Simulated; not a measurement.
**BC (doublet): PBE, BLYP, r2SCAN, B97M-V, PBE0, B3LYP, wB97M-V over vertical spin and charge gaps, def2-QZVPP**

How well do these functionals follow the top wave-function level for BC (doublet) over vertical spin and charge gaps?

Method: def2-QZVPP, all electrons in the functionals; program: unnamed code, Gaussian basis.

To be run: PBE, BLYP, r2SCAN, B97M-V, PBE0, B3LYP, wB97M-V, at charge 0, doublet; charge 0, quartet; charge 1, singlet; charge 1, triplet.

2 further runs of the same task are left out: 2 set aside as unsound or not needed.

## Step 1: What is computed

The geometry is a PBE0/def2-TZVP stationary point (not a proven minimum).

2 atoms, charge 0, spin multiplicity 2.

Atoms are counted from 1 here; the program's logs count them from 0.

Bond lengths: B1–C2 1.489 Å.

Coordinates:

```xyz
2
CB
B     0.00000    0.00000    0.00000
C     0.00000    0.00000    1.48891
```

No dispersion term is added; B97M-V, wB97M-V hold VV10 nonlocal correlation. B3LYP takes the VWN-RPA correlation.

The geometry shown and the zero of energy belong to the point charge 0, doublet. The yardstick, UCCSD(T), and other wave-function levels (R restricted, U unrestricted, valence and pair active spaces) come from earlier runs.

## Step 2: PBE, charge 0, doublet

in.yaml

```yaml
crystal:
  periodic: [false, false, false]
  atoms:
    - {symbol: B, position_ang: [0.000000, 0.000000, 0.000000]}
    - {symbol: C, position_ang: [0.000000, 0.000000, 1.488912]}
basis:
  gaussian: {orbitals: "def2-QZVPP.json"}
magnetization: {spin_polarized: true, initial_magnetization: 1}
hamiltonian: {xc: {name: PBE}}
output: {orbitals: {seedname: orbitals}}
```

Run with:

```sh
$ dft run in.yaml --threads 1 --pin off --events-out ev --progress --plain --max-ram 2393MiB
```

The program printed (excerpt; [...] marks lines left out):

```text
Functional definition: PBE
  name "PBE"
  cite "Perdew, Burke & Ernzerhof, Phys. Rev. Lett. 77, 3865 (1996) doi:10.1103/PhysRevLett.77.3865"
  parent pbe
[...]
360 factors; their error is unknown
[...]
mean field -1702.98242350 eV, -62.5834497408 hartree, gradient 2.9e-6 eV, S^2 1.717369; 16 other end points of the search recorded, 0 dependent functions left out
reference -1702.98245655 eV, -62.5834509552 hartree; 6, 5 occupied and 108, 109 virtual orbitals, 360 factors
Total energy: -1702.98245655 eV, -62.5834509552 hartree
```

Wall time 5.5 s (1 thread of AMD EPYC 9B45, shared host).

From the report: ⟨S²⟩ of the determinant 1.717 (pure doublet: 0.75). The determinant is far from a pure spin state, so its energy mixes those of several spin states (harmless only where they are near-degenerate, as at dissociation).

## Step 3: PBE, charge 0, quartet

in.yaml: that of step 2 with these lines changed.

```diff
@@ -7,3 +7,3 @@
   gaussian: {orbitals: "def2-QZVPP.json"}
-magnetization: {spin_polarized: true, initial_magnetization: 1}
+magnetization: {spin_polarized: true, initial_magnetization: 3}
 hamiltonian: {xc: {name: PBE}}
```

Launched as before.

The program printed (excerpt; [...] marks lines left out):

```text
Functional definition: PBE
  name "PBE"
  cite "Perdew, Burke & Ernzerhof, Phys. Rev. Lett. 77, 3865 (1996) doi:10.1103/PhysRevLett.77.3865"
  parent pbe
[...]
360 factors; their error is unknown
[...]
mean field -1703.31791360 eV, -62.5957787745 hartree, gradient 1.2e-5 eV, S^2 3.752895; 4 other end points of the search recorded, 0 dependent functions left out
reference -1703.31794775 eV, -62.5957800294 hartree; 7, 4 occupied and 107, 110 virtual orbitals, 360 factors
Total energy: -1703.31794775 eV, -62.5957800294 hartree
```

It took 1.2 s on 1 thread of AMD EPYC 9B45, shared host.

From the report: ⟨S²⟩ of the determinant 3.753 (pure quartet: 3.75).

From charge 0, doublet: -7.7 kcal/mol.

## Step 4: PBE, charge 1, singlet

in.yaml: that of step 3 with these lines changed.

```diff
@@ -7,3 +7,4 @@
   gaussian: {orbitals: "def2-QZVPP.json"}
-magnetization: {spin_polarized: true, initial_magnetization: 3}
+total_charge: 1
+magnetization: {spin_polarized: true, initial_magnetization: 0}
 hamiltonian: {xc: {name: PBE}}
```

Launched as before.

The program printed (excerpt; [...] marks lines left out):

```text
Functional definition: PBE
  name "PBE"
  cite "Perdew, Burke & Ernzerhof, Phys. Rev. Lett. 77, 3865 (1996) doi:10.1103/PhysRevLett.77.3865"
  parent pbe
[...]
360 factors; their error is unknown
[...]
mean field -1692.31962941 eV, -62.1915992853 hartree, gradient 9.7e-6 eV, S^2 1.468978; 16 other end points of the search recorded, 0 dependent functions left out
reference -1692.31966637 eV, -62.1916006435 hartree; 5, 5 occupied and 109, 109 virtual orbitals, 360 factors
Total energy: -1692.31966637 eV, -62.1916006435 hartree
```

It took 5.5 s on 1 thread of AMD EPYC 9B45, shared host.

From the report: ⟨S²⟩ of the determinant 1.469 (pure singlet: 0.00). The determinant is far from a pure spin state, so its energy mixes those of several spin states (harmless only where they are near-degenerate, as at dissociation).

From charge 0, doublet: +245.9 kcal/mol.

## Step 5: PBE, charge 1, triplet

in.yaml: that of step 4 with these lines changed.

```diff
@@ -8,3 +8,3 @@
 total_charge: 1
-magnetization: {spin_polarized: true, initial_magnetization: 0}
+magnetization: {spin_polarized: true, initial_magnetization: 2}
 hamiltonian: {xc: {name: PBE}}
```

Same command.

The program printed (excerpt; [...] marks lines left out):

```text
Functional definition: PBE
  name "PBE"
  cite "Perdew, Burke & Ernzerhof, Phys. Rev. Lett. 77, 3865 (1996) doi:10.1103/PhysRevLett.77.3865"
  parent pbe
[...]
360 factors; their error is unknown
[...]
mean field -1692.71935193 eV, -62.2062888169 hartree, gradient 1.1e-5 eV, S^2 2.599099; 5 other end points of the search recorded, 0 dependent functions left out
reference -1692.71938920 eV, -62.2062901868 hartree; 6, 4 occupied and 108, 110 virtual orbitals, 360 factors
Total energy: -1692.71938920 eV, -62.2062901868 hartree
```

Wall time 1.7 s (1 thread of AMD EPYC 9B45, shared host).

From the report: ⟨S²⟩ of the determinant 2.599 (pure triplet: 2.00). The determinant is far from a pure spin state, so its energy mixes those of several spin states (harmless only where they are near-degenerate, as at dissociation).

From charge 0, doublet: +236.7 kcal/mol.

## Step 6: BLYP, charge 0, doublet

in.yaml

```yaml
crystal:
  periodic: [false, false, false]
  atoms:
    - {symbol: B, position_ang: [0.000000, 0.000000, 0.000000]}
    - {symbol: C, position_ang: [0.000000, 0.000000, 1.488912]}
basis:
  gaussian: {orbitals: "def2-QZVPP.json"}
magnetization: {spin_polarized: true, initial_magnetization: 1}
hamiltonian: {xc: {name: BLYP}}
```

The command is unchanged.

The program printed (excerpt; [...] marks lines left out):

```text
Functional definition: BLYP
  name "BLYP"
  cite "Becke, Phys. Rev. A 38, 3098 (1988) doi:10.1103/PhysRevA.38.3098"
  cite "Lee, Yang & Parr, Phys. Rev. B 37, 785 (1988) doi:10.1103/PhysRevB.37.785"
[...]
360 factors; their error is unknown
[...]
mean field -1705.14544133 eV, -62.6629391797 hartree, gradient 4.3e-6 eV, S^2 1.711152; 16 other end points of the search recorded, 0 dependent functions left out
reference -1705.14567530 eV, -62.6629477780 hartree; 6, 5 occupied and 108, 109 virtual orbitals, 360 factors
Total energy: -1705.14567530 eV, -62.6629477780 hartree
```

Run time: 6.5 s. Hardware: 1 thread of AMD EPYC 9B45, shared host.

From the report: ⟨S²⟩ of the determinant 1.711 (pure doublet: 0.75). The determinant is far from a pure spin state, so its energy mixes those of several spin states (harmless only where they are near-degenerate, as at dissociation).

## Step 7: BLYP, charge 0, quartet

in.yaml: that of step 6 with these lines changed.

```diff
@@ -7,3 +7,3 @@
   gaussian: {orbitals: "def2-QZVPP.json"}
-magnetization: {spin_polarized: true, initial_magnetization: 1}
+magnetization: {spin_polarized: true, initial_magnetization: 3}
 hamiltonian: {xc: {name: BLYP}}
```

Launched as before.

The program printed (excerpt; [...] marks lines left out):

```text
Functional definition: BLYP
  name "BLYP"
  cite "Becke, Phys. Rev. A 38, 3098 (1988) doi:10.1103/PhysRevA.38.3098"
  cite "Lee, Yang & Parr, Phys. Rev. B 37, 785 (1988) doi:10.1103/PhysRevB.37.785"
[...]
360 factors; their error is unknown
[...]
mean field -1705.44292631 eV, -62.6738715510 hartree, gradient 1.3e-5 eV, S^2 3.753585; 1 other end points of the search recorded, 0 dependent functions left out
reference -1705.44316194 eV, -62.6738802103 hartree; 7, 4 occupied and 107, 110 virtual orbitals, 360 factors
Total energy: -1705.44316194 eV, -62.6738802103 hartree
```

It took 0.66 s on 1 thread of AMD EPYC 9B45, shared host.

From the report: ⟨S²⟩ of the determinant 3.754 (pure quartet: 3.75).

From charge 0, doublet: -6.9 kcal/mol.

## Step 8: BLYP, charge 1, singlet

in.yaml: that of step 7 with these lines changed.

```diff
@@ -7,3 +7,4 @@
   gaussian: {orbitals: "def2-QZVPP.json"}
-magnetization: {spin_polarized: true, initial_magnetization: 3}
+total_charge: 1
+magnetization: {spin_polarized: true, initial_magnetization: 0}
 hamiltonian: {xc: {name: BLYP}}
```

Launched as before.

The program printed (excerpt; [...] marks lines left out):

```text
Functional definition: BLYP
  name "BLYP"
  cite "Becke, Phys. Rev. A 38, 3098 (1988) doi:10.1103/PhysRevA.38.3098"
  cite "Lee, Yang & Parr, Phys. Rev. B 37, 785 (1988) doi:10.1103/PhysRevB.37.785"
[...]
360 factors; their error is unknown
[...]
mean field -1694.57800192 eV, -62.2745929442 hartree, gradient 8.8e-6 eV, S^2 1.406974; 19 other end points of the search recorded, 0 dependent functions left out
reference -1694.57825550 eV, -62.2746022631 hartree; 5, 5 occupied and 109, 109 virtual orbitals, 360 factors
Total energy: -1694.57825550 eV, -62.2746022631 hartree
```

It took 6.5 s on 1 thread of AMD EPYC 9B45, shared host.

From the report: ⟨S²⟩ of the determinant 1.407 (pure singlet: 0.00). The determinant is far from a pure spin state, so its energy mixes those of several spin states (harmless only where they are near-degenerate, as at dissociation).

From charge 0, doublet: +243.7 kcal/mol.

## Step 9: BLYP, charge 1, triplet

in.yaml: that of step 8 with these lines changed.

```diff
@@ -8,3 +8,3 @@
 total_charge: 1
-magnetization: {spin_polarized: true, initial_magnetization: 0}
+magnetization: {spin_polarized: true, initial_magnetization: 2}
 hamiltonian: {xc: {name: BLYP}}
```

Same command.

The program printed (excerpt; [...] marks lines left out):

```text
Functional definition: BLYP
  name "BLYP"
  cite "Becke, Phys. Rev. A 38, 3098 (1988) doi:10.1103/PhysRevA.38.3098"
  cite "Lee, Yang & Parr, Phys. Rev. B 37, 785 (1988) doi:10.1103/PhysRevB.37.785"
[...]
360 factors; their error is unknown
[...]
mean field -1694.89568949 eV, -62.2862677472 hartree, gradient 5.4e-5 eV, S^2 2.500689; 5 other end points of the search recorded, 0 dependent functions left out
reference -1694.89593864 eV, -62.2862769034 hartree; 6, 4 occupied and 108, 110 virtual orbitals, 360 factors
Total energy: -1694.89593864 eV, -62.2862769034 hartree
```

Wall time 2.3 s (1 thread of AMD EPYC 9B45, shared host).

From the report: ⟨S²⟩ of the determinant 2.501 (pure triplet: 2.00). The determinant is far from a pure spin state, so its energy mixes those of several spin states (harmless only where they are near-degenerate, as at dissociation).

From charge 0, doublet: +236.4 kcal/mol.

## Step 10: r2SCAN, charge 0, doublet

in.yaml

```yaml
crystal:
  periodic: [false, false, false]
  atoms:
    - {symbol: B, position_ang: [0.000000, 0.000000, 0.000000]}
    - {symbol: C, position_ang: [0.000000, 0.000000, 1.488912]}
basis:
  gaussian: {orbitals: "def2-QZVPP.json"}
magnetization: {spin_polarized: true, initial_magnetization: 1}
hamiltonian: {xc: {name: r2SCAN}}
```

The command is unchanged.

The program printed (excerpt; [...] marks lines left out):

```text
Functional definition: r2SCAN
  name "r2SCAN"
  cite "Furness, Kaplan, Ning, Perdew & Sun, J. Phys. Chem. Lett. 11, 8208 (2020) doi:10.1021/acs.jpclett.0c02405"
  cite "Furness, Kaplan, Ning, Perdew & Sun, J. Phys. Chem. Lett. 11, 9248 (2020) doi:10.1021/acs.jpclett.0c03077"
  parent r2scan
[...]
360 factors; their error is unknown
[...]
mean field -1704.44185739 eV, -62.6370829468 hartree, gradient 1.3e-6 eV, S^2 1.778691; 13 other end points of the search recorded, 0 dependent functions left out
reference -1704.44187156 eV, -62.6370834677 hartree; 6, 5 occupied and 108, 109 virtual orbitals, 360 factors
Total energy: -1704.44187156 eV, -62.6370834677 hartree
```

Wall time 12 s (1 thread of AMD EPYC 9B45, shared host).

From the report: ⟨S²⟩ of the determinant 1.779 (pure doublet: 0.75). The determinant is far from a pure spin state, so its energy mixes those of several spin states (harmless only where they are near-degenerate, as at dissociation).

## Step 11: r2SCAN, charge 0, quartet

in.yaml: that of step 10 with these lines changed.

```diff
@@ -7,3 +7,3 @@
   gaussian: {orbitals: "def2-QZVPP.json"}
-magnetization: {spin_polarized: true, initial_magnetization: 1}
+magnetization: {spin_polarized: true, initial_magnetization: 3}
 hamiltonian: {xc: {name: r2SCAN}}
```

The command is unchanged.

The program printed (excerpt; [...] marks lines left out):

```text
Functional definition: r2SCAN
  name "r2SCAN"
  cite "Furness, Kaplan, Ning, Perdew & Sun, J. Phys. Chem. Lett. 11, 8208 (2020) doi:10.1021/acs.jpclett.0c02405"
  cite "Furness, Kaplan, Ning, Perdew & Sun, J. Phys. Chem. Lett. 11, 9248 (2020) doi:10.1021/acs.jpclett.0c03077"
  parent r2scan
[...]
360 factors; their error is unknown
[...]
mean field -1704.76239928 eV, -62.6488626442 hartree, gradient 1.5e-5 eV, S^2 3.755602; 1 other end points of the search recorded, 0 dependent functions left out
reference -1704.76241363 eV, -62.6488631714 hartree; 7, 4 occupied and 107, 110 virtual orbitals, 360 factors
Total energy: -1704.76241363 eV, -62.6488631714 hartree
```

Run time: 1.9 s. Hardware: 1 thread of AMD EPYC 9B45, shared host.

From the report: ⟨S²⟩ of the determinant 3.756 (pure quartet: 3.75).

From charge 0, doublet: -7.4 kcal/mol.

## Step 12: r2SCAN, charge 1, singlet

in.yaml: that of step 11 with these lines changed.

```diff
@@ -7,3 +7,4 @@
   gaussian: {orbitals: "def2-QZVPP.json"}
-magnetization: {spin_polarized: true, initial_magnetization: 3}
+total_charge: 1
+magnetization: {spin_polarized: true, initial_magnetization: 0}
 hamiltonian: {xc: {name: r2SCAN}}
```

Launched as before.

The program printed (excerpt; [...] marks lines left out):

```text
Functional definition: r2SCAN
  name "r2SCAN"
  cite "Furness, Kaplan, Ning, Perdew & Sun, J. Phys. Chem. Lett. 11, 8208 (2020) doi:10.1021/acs.jpclett.0c02405"
  cite "Furness, Kaplan, Ning, Perdew & Sun, J. Phys. Chem. Lett. 11, 9248 (2020) doi:10.1021/acs.jpclett.0c03077"
  parent r2scan
[...]
360 factors; their error is unknown
[...]
mean field -1693.95877224 eV, -62.2518366733 hartree, gradient 1.6e-5 eV, S^2 1.712252; 10 other end points of the search recorded, 0 dependent functions left out
reference -1693.95878399 eV, -62.2518371050 hartree; 5, 5 occupied and 109, 109 virtual orbitals, 360 factors
Total energy: -1693.95878399 eV, -62.2518371050 hartree
```

Run time: 8.5 s. Hardware: 1 thread of AMD EPYC 9B45, shared host.

From the report: ⟨S²⟩ of the determinant 1.712 (pure singlet: 0.00). The determinant is far from a pure spin state, so its energy mixes those of several spin states (harmless only where they are near-degenerate, as at dissociation).

From charge 0, doublet: +241.7 kcal/mol.

## Step 13: r2SCAN, charge 1, triplet

in.yaml: that of step 12 with these lines changed.

```diff
@@ -8,3 +8,3 @@
 total_charge: 1
-magnetization: {spin_polarized: true, initial_magnetization: 0}
+magnetization: {spin_polarized: true, initial_magnetization: 2}
 hamiltonian: {xc: {name: r2SCAN}}
```

Same command.

The program printed (excerpt; [...] marks lines left out):

```text
Functional definition: r2SCAN
  name "r2SCAN"
  cite "Furness, Kaplan, Ning, Perdew & Sun, J. Phys. Chem. Lett. 11, 8208 (2020) doi:10.1021/acs.jpclett.0c02405"
  cite "Furness, Kaplan, Ning, Perdew & Sun, J. Phys. Chem. Lett. 11, 9248 (2020) doi:10.1021/acs.jpclett.0c03077"
  parent r2scan
[...]
360 factors; their error is unknown
[...]
mean field -1694.40639683 eV, -62.2682865737 hartree, gradient 3.9e-5 eV, S^2 2.794567; 5 other end points of the search recorded, 0 dependent functions left out
reference -1694.40640924 eV, -62.2682870296 hartree; 6, 4 occupied and 108, 110 virtual orbitals, 360 factors
Total energy: -1694.40640924 eV, -62.2682870296 hartree
```

It took 4.4 s on 1 thread of AMD EPYC 9B45, shared host.

From the report: ⟨S²⟩ of the determinant 2.795 (pure triplet: 2.00). The determinant is far from a pure spin state, so its energy mixes those of several spin states (harmless only where they are near-degenerate, as at dissociation).

From charge 0, doublet: +231.4 kcal/mol.

## Step 14: B97M-V, charge 0, doublet

in.yaml

```yaml
crystal:
  periodic: [false, false, false]
  atoms:
    - {symbol: B, position_ang: [0.000000, 0.000000, 0.000000]}
    - {symbol: C, position_ang: [0.000000, 0.000000, 1.488912]}
basis:
  gaussian: {orbitals: "def2-QZVPP.json"}
magnetization: {spin_polarized: true, initial_magnetization: 1}
hamiltonian: {xc: {name: B97M-V}}
```

The command is unchanged.

The program printed (excerpt; [...] marks lines left out):

```text
Functional definition: B97M-V
  name "B97M-V"
  cite "Mardirossian & Head-Gordon, J. Chem. Phys. 142, 074111 (2015) doi:10.1063/1.4907719"
  cite "Becke, J. Chem. Phys. 107, 8554 (1997) doi:10.1063/1.475007"
  cite "Vydrov & Van Voorhis, J. Chem. Phys. 133, 244103 (2010) doi:10.1063/1.3521275"
  # Of w^i u^j: cxij and so on, Table III.
[...]
  gx(w, u) = cx00 + cx01*u + cx02*u^2 + (cx10 + cx11*u)*w
[...]
  gos(w, u) = cos00 + cos01*u + cos03*u^3 + cos10*w + cos32*w^3*u^2
[...]
      + integral(e_c_pw_mod_opposite_spin*gos(b97_w_opposite, b97_u_opposite)) + vv10(b, c)
360 factors; their error is unknown
[...]
mean field -1705.72957801 eV, -62.6844058068 hartree, gradient 4.5e-6 eV, S^2 1.763023; 8 other end points of the search recorded, 0 dependent functions left out
reference -1705.72962728 eV, -62.6844076175 hartree; 6, 5 occupied and 108, 109 virtual orbitals, 360 factors
Total energy: -1705.72962728 eV, -62.6844076175 hartree
```

Run time: 14 s. Hardware: 1 thread of AMD EPYC 9B45, shared host.

From the report: ⟨S²⟩ of the determinant 1.763 (pure doublet: 0.75). The determinant is far from a pure spin state, so its energy mixes those of several spin states (harmless only where they are near-degenerate, as at dissociation).

## Step 15: B97M-V, charge 0, quartet

in.yaml: that of step 14 with these lines changed.

```diff
@@ -7,3 +7,3 @@
   gaussian: {orbitals: "def2-QZVPP.json"}
-magnetization: {spin_polarized: true, initial_magnetization: 1}
+magnetization: {spin_polarized: true, initial_magnetization: 3}
 hamiltonian: {xc: {name: B97M-V}}
```

The command is unchanged.

The program printed (excerpt; [...] marks lines left out):

```text
Functional definition: B97M-V
  name "B97M-V"
  cite "Mardirossian & Head-Gordon, J. Chem. Phys. 142, 074111 (2015) doi:10.1063/1.4907719"
  cite "Becke, J. Chem. Phys. 107, 8554 (1997) doi:10.1063/1.475007"
  cite "Vydrov & Van Voorhis, J. Chem. Phys. 133, 244103 (2010) doi:10.1063/1.3521275"
  # Of w^i u^j: cxij and so on, Table III.
[...]
  gx(w, u) = cx00 + cx01*u + cx02*u^2 + (cx10 + cx11*u)*w
[...]
  gos(w, u) = cos00 + cos01*u + cos03*u^3 + cos10*w + cos32*w^3*u^2
[...]
      + integral(e_c_pw_mod_opposite_spin*gos(b97_w_opposite, b97_u_opposite)) + vv10(b, c)
360 factors; their error is unknown
[...]
mean field -1706.25580565 eV, -62.7037443158 hartree, gradient 3.8e-5 eV, S^2 3.757445; 3 other end points of the search recorded, 0 dependent functions left out
reference -1706.25585671 eV, -62.7037461922 hartree; 7, 4 occupied and 107, 110 virtual orbitals, 360 factors
Total energy: -1706.25585671 eV, -62.7037461922 hartree
```

Run time: 3.2 s. Hardware: 1 thread of AMD EPYC 9B45, shared host.

From the report: ⟨S²⟩ of the determinant 3.757 (pure quartet: 3.75).

From charge 0, doublet: -12.1 kcal/mol.

## Step 16: B97M-V, charge 1, singlet

in.yaml: that of step 15 with these lines changed.

```diff
@@ -7,3 +7,4 @@
   gaussian: {orbitals: "def2-QZVPP.json"}
-magnetization: {spin_polarized: true, initial_magnetization: 3}
+total_charge: 1
+magnetization: {spin_polarized: true, initial_magnetization: 0}
 hamiltonian: {xc: {name: B97M-V}}
```

Same command.

The program printed (excerpt; [...] marks lines left out):

```text
Functional definition: B97M-V
  name "B97M-V"
  cite "Mardirossian & Head-Gordon, J. Chem. Phys. 142, 074111 (2015) doi:10.1063/1.4907719"
  cite "Becke, J. Chem. Phys. 107, 8554 (1997) doi:10.1063/1.475007"
  cite "Vydrov & Van Voorhis, J. Chem. Phys. 133, 244103 (2010) doi:10.1063/1.3521275"
  # Of w^i u^j: cxij and so on, Table III.
[...]
  gx(w, u) = cx00 + cx01*u + cx02*u^2 + (cx10 + cx11*u)*w
[...]
  gos(w, u) = cos00 + cos01*u + cos03*u^3 + cos10*w + cos32*w^3*u^2
[...]
      + integral(e_c_pw_mod_opposite_spin*gos(b97_w_opposite, b97_u_opposite)) + vv10(b, c)
360 factors; their error is unknown
[...]
mean field -1695.09065339 eV, -62.2934325383 hartree, gradient 1.8e-5 eV, S^2 1.479040; 14 other end points of the search recorded, 0 dependent functions left out
reference -1695.09070515 eV, -62.2934344404 hartree; 5, 5 occupied and 109, 109 virtual orbitals, 360 factors
Total energy: -1695.09070515 eV, -62.2934344404 hartree
```

Run time: 15 s. Hardware: 1 thread of AMD EPYC 9B45, shared host.

From the report: ⟨S²⟩ of the determinant 1.479 (pure singlet: 0.00). The determinant is far from a pure spin state, so its energy mixes those of several spin states (harmless only where they are near-degenerate, as at dissociation).

From charge 0, doublet: +245.3 kcal/mol.

[end of part 1 of 2]
